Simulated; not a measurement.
W (bcc (W type)): measured values beside static-lattice DFT from the program (plane waves, PAW), each functional on its own relaxed cell.

Basis and source of the measured values:
- a, V: static lattice; 0 K; static lattice: zero-point anharmonic expansion removed; as given in Daniel Mejia-Rodriguez, S. B. Trickey, Physical review. B. (2018), arXiv:1807.09216
- B₀: static lattice; 0 K; zero-point energy and finite temperature contributions removed; as given in Vázquez-Parga, Fernández-Martínez, Viñes, J. Chem. Theory Comput. (2023), doi:10.1021/acs.jctc.3c00612
- C11, C12, C44: 0 K or low temperature; 0 K; extrapolated to 0 K; zero-point effects included; as given in Rui Wang, Xiaoxiao Ma, Linfeng Zhang et al., Physical Review Materials (2022), arXiv:2209.12322

```tsv
quantity	measured	LDA	PBE	PBE+D3(BJ)	PBEsol	r²SCAN	r²SCAN+D4
a (Å)	3.160	3.136	3.184	3.160	3.155	3.169	3.163
V (Å³/atom)	15.78	15.42	16.14	15.77	15.70	15.91	15.82
B₀ (GPa)	312	335	304	–	–	319	–
C11 (GPa)	533	567	514	–	–	556	–
C12 (GPa)	205	219	198	–	–	203	–
C44 (GPa)	163	150	142	–	–	151	–
```

Errors where the measurement is reduced to the static lattice: a: LDA -0.8 %, PBE 0.8 %, PBE+D3(BJ) 0.0 %, PBEsol -0.2 %, r²SCAN 0.3 %, r²SCAN+D4 0.1 %; V: LDA -2.2 %, PBE 2.3 %, PBE+D3(BJ) 0.0 %, PBEsol -0.5 %, r²SCAN 0.9 %, r²SCAN+D4 0.3 %; B₀: LDA 7.4 %, PBE -2.7 %, r²SCAN 2.2 %.

Where the basis is not the static lattice, differences also hold thermal and zero-point effects, which the calculations leave out.

All cells were relaxed under the symmetry of their starts (and spin orders); stability against distortions was not tested throughout. Rows with no word on spin ran without spin polarisation. Scalar-relativistic: spin–orbit coupling is off unless named, which matters more the heavier the elements.

Potentials: the earlier of the program's two PAW sets. The files were generated under PBE; for other functionals the program regenerates the frozen cores, and for LDA and PBEsol the local potential too.

The program is a plane-wave DFT code.
